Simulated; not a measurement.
System: spinel ZnGa₂O₄. Method: LDA (PAW).

Numerical settings: plane-wave cutoff 520 eV, 8×8×8 k mesh, Fermi–Dirac smearing 0.01 eV, scalar-relativistic PAW data made under PBE.

The volume scan:

| V (Å³/atom) | E − E_lowest (meV/atom) | P (GPa) |
|---|---|---|
| 9.615 | 11.04 | 9.17 |
| 9.815 | 2.66 | 4.33 |
| 10.015 | 0.00 | 0.00 |
| 10.216 | 2.47 | -3.88 |
| 10.416 | 9.54 | -7.36 |

**Question.** Estimate the bulk modulus from the pressures at 9.815 and 10.216 Å³/atom, and compare it with a fit to all energies.

**Answer.** B = −V dP/dV. Between V = 9.815 and 10.216 Å³/atom, dP/dV = (-3.88 − (4.33))/(10.216 − 9.815) = -20.5 GPa per Å³/atom; at the midpoint 10.015 Å³/atom this gives B ≈ 205 GPa. The third-order Birch–Murnaghan fit gives V0 = 10.015 Å³/atom, B0 = 205 GPa, B′ = 4.5, which lies within 1 % of that estimate.

Shape and atoms are relaxed at each volume.

Measured, for comparison: equilibrium volume per atom 10.34 Å³/atom (temperature not stated, not corrected to a static lattice; as tabulated in Errandonea et al. (2009), arXiv:1005.0264). Computed (rounded) less measured: equilibrium volume per atom -3.1 %.

Note: the bulk modulus comes from volumes at which shape and atoms were relaxed.

Computed values are for the static lattice.

It cost roughly 8 core-minutes of CPU time.
